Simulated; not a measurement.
In plane-wave PAW PBE, AlCo in the CsCl type structure (Pm-3m) relaxes to a = 2.852 Å. Against the elements it lies at -0.59 eV/atom, with no fitted shifts.

Electronic character: metallic (no gap).

The bulk modulus is 179 GPa. The relaxed-ion elastic constants in GPa are C11 = 281, C12 = 128, C44 = 141. The elastic constants imply a Debye temperature near 618 K. The phonon dispersion is stable (no imaginary branch). The highest mode at Γ lies at 326 cm⁻¹. Bader charges are Al +1.84, Co -1.84 e.

Measured, for comparison: a (Å) 2.861 [room temperature; as given in arXiv:1910.09660] against 2.852; B₀ (GPa) 162 [room temperature; as given in arXiv:1910.09660] against 179; ΔH_f (eV/atom) -0.54 [room temperature; 298 K; as given in Amanda Wang, Ryan Kingsbury, Matthew McDermott et al., Scientific Reports (2021), doi:10.1038/s41598-021-94550-5] against -0.59. The calculation is for a static lattice.

The cell was relaxed with PBE under the symmetry of its start. The run is not spin-polarised. As this level gives no gap, shear constants depend on the k-mesh and smearing (Fermi–Dirac, 0.1 eV here). As this level gives no gap, phonon frequencies hold no LO–TO term and depend on the k-mesh and smearing (Fermi–Dirac, 0.1 eV here). The references are the lowest solids computed at this level, not always the standard phases.

Potentials: the later of the program's two PAW sets.
